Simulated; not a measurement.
In the unnamed program at the r²SCAN level (PAW), Pb in the fcc (Cu type) structure (Fm-3m) relaxes to a = 4.996 Å. Pb has 12 nearest neighbours from 3.53 Å (cuboctahedral).

Electronic character: metallic (no gap).

Measured, for comparison: a (Å) 4.902 [static lattice; 0 K; as given in Gábor I. Csonka, John P. Perdew, Adrienn Ruzsinszky et al., Physical Review B (2009), arXiv:0903.4037] against 4.996. The calculation is for a static lattice.

The cell was relaxed with r²SCAN under the symmetry of its start. Spin–orbit coupling is left out wherever it is not named.

Potentials: the later of the program's two PAW sets.
